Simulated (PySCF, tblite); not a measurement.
# Nitryl fluoride (NO₂F): geometry, infrared bands, NMR shifts, spin-spin couplings, electronic excitations and core binding energies

Aim: predict the infrared bands, NMR shifts, spin-spin couplings, electronic excitations and core binding energies of Nitryl fluoride (NO₂F) (`O=[N+]([O-])F`).

Programs: tblite 0.8.0 and PySCF 2.14.0, with density-fitted response routines of our own. Each step states its level of theory. These are calculated values for one molecule in the gas phase, unless marked as measured. Atoms count from 0, in the outputs and in this text.

## 1. The starting structure

4 atoms, charge 0, multiplicity 1; geometry from: force field or distance geometry start.

Bonds of the start (Å): O0–N1 1.23, N1–O2 1.38, N1–F3 1.35.

## 2. Geometry optimisation with GFN2-xTB

The job: settings as JSON, then the geometry in Å.

```
{"job": {"kind": "relax", "xc": "GFN2-xTB", "basis": "xTB"}, "charge": 0, "multiplicity": 1}
O     -0.334500     1.144400     0.738400
N     -0.025000     0.033000     0.314700
O      1.171700    -0.506600     0.749800
F     -0.801900    -0.666000    -0.536100
```

The run is started by

```
> OMP_NUM_THREADS=1 python probes_run.py task.json out
```

The driver reads the jobs from task.json and runs them one after another.

**Question.** This job is followed by: GFN2-xTB harmonic vibrations, gas phase; PBE0-D3(BJ)/def2-SVP geometry optimisation, gas phase; GIAO PBE0/pcSseg-1 NMR shielding, non-relativistic, gas phase; B3LYP/pcJ-1 indirect spin-spin coupling, non-relativistic, gas phase; TDDFT PBE0/def2-SVPD, vertical, gas phase, core orbitals frozen in the response; GIAO KT3/pcSseg-2 NMR shielding, non-relativistic, gas phase; delta-SCF UKS SCAN, pcX-2 on the ionised atom, pcseg-1 elsewhere, spin-free X2C. Predict these results of the whole session: strongest single infrared mode (GFN2-xTB); zero-point energy (GFN2-xTB); point group; rotational constants (main isotopes); ¹⁷O shifts against H2O (PBE0/pcSseg-1, means over atoms taken as alike); ¹⁵N shifts against NH3 (PBE0/pcSseg-1); ¹⁹F shifts against CFCl3 (PBE0/pcSseg-1); surface potential, 1st and 99th percentile; largest coupling of the table (B3LYP/pcJ-1); lowest singlet (PBE0/def2-SVPD); brightest single state of those computed; lowest triplet; vertical ionisation energy (ΔSCF); vertical electron affinity (ΔSCF); O1s binding energies, SCAN/pcX-2; N1s binding energies, SCAN/pcX-2; F1s binding energies, SCAN/pcX-2; range of the shift of F3.

The runs gave:

| quantity | value |
| --- | --- |
| strongest single infrared mode (GFN2-xTB) | 2123 cm⁻¹, 807 km/mol |
| zero-point energy (GFN2-xTB) | 8.6 kcal/mol |
| point group | C2v |
| rotational constants (main isotopes) | 13.48, 11.83, 6.30 GHz |
| ¹⁷O shifts against H2O (PBE0/pcSseg-1, means over atoms taken as alike) | 469.7 ppm |
| ¹⁵N shifts against NH3 (PBE0/pcSseg-1) | 326.4 ppm |
| ¹⁹F shifts against CFCl3 (PBE0/pcSseg-1) | 369.0 ppm |
| surface potential, 1st and 99th percentile | -0.38 V and 1.86 V |
| largest coupling of the table (B3LYP/pcJ-1) | ¹J(N,F) N1–F3, 225.5 Hz |
| lowest singlet (PBE0/def2-SVPD) | 5.16 eV (240 nm), f = 0.000 |
| brightest single state of those computed | state 10, 10.56 eV, f = 0.383 |
| lowest triplet | 4.58 eV |
| vertical ionisation energy (ΔSCF) | 13.56 eV |
| vertical electron affinity (ΔSCF) | 0.08 eV |
| O1s binding energies, SCAN/pcX-2 | O0 541.78 eV |
| N1s binding energies, SCAN/pcX-2 | N1 415.68 eV |
| F1s binding energies, SCAN/pcX-2 | F3 693.63 eV |
| range of the shift of F3 | 327.2 to 369.0 ppm |

What this shows: No mode is imaginary among the 6: a minimum at this level. The strongest single mode, at 2123 cm⁻¹, moves mainly N1. Unscaled tight-binding wavenumbers are off by several per cent, some by more. Its intensities can rank the bands wrongly. The optimisation took 8 steps and gained 0.277 eV; among the close pairs (by a distance rule), N1–F3 changed most, from 1.519 to 1.428 Å (PBE0/def2-SVP). No frequency check was run at this level, so the end point may be a saddle. At PBE0/pcSseg-1: Shielding is most anisotropic at F3 (span 930 ppm, paramagnetic term -667 ppm). At PBE0/pcSseg-1, counted by nearest atom on the grid, the HOMO lies on O0, O2 about 42 % each; F3 13 %, the LUMO on N1 41 %; O0, O2 about 28 % each. Of the pairs tabulated at B3LYP/pcJ-1, N1–F3 couples most strongly (225.5 Hz; Fermi contact 233.5 Hz). The first singlet state (HOMO→LUMO 0.99) lies at 5.16 eV and is dark; of the 10 states computed, the strongest absorption comes from state 10 at 10.56 eV (the last computed, so partners may be missing). The lowest triplet lies 0.57 eV below the lowest singlet (triplets in Tamm-Dancoff, singlets in full TDDFT). ΔSCF puts the ionisation energy at 13.56 eV, 2.98 eV above −ε(HOMO). In ppm, F3 moves most: its shift spreads over 41.8 ppm, from 327.2 (KT3/pcSseg-2) to 369.0 (PBE0/pcSseg-1). Most of that comes from the computed reference, not from the atom's own shielding.

**Sources of the measured values.**

NIST CCCBDB Release 22 (SRD 101), experimental dipoles reports, for the gas: dipole moment 0.466 D.

Time and hardware (inputs of 4 atoms): wall time on one thread of Arm Neoverse N1. PBE0/pcSseg-1 NMR shielding in PySCF, 4.9 s; PBE0-D3(BJ)/def2-SVP geometry optimisation in PySCF, 10 s; KT3/pcSseg-2 NMR shielding in PySCF, 11 s; TDDFT PBE0/def2-SVPD in PySCF, 17 s. The times give a sense of scale, and aren't a controlled comparison. The hosts were shared with other jobs, which can slow a run.
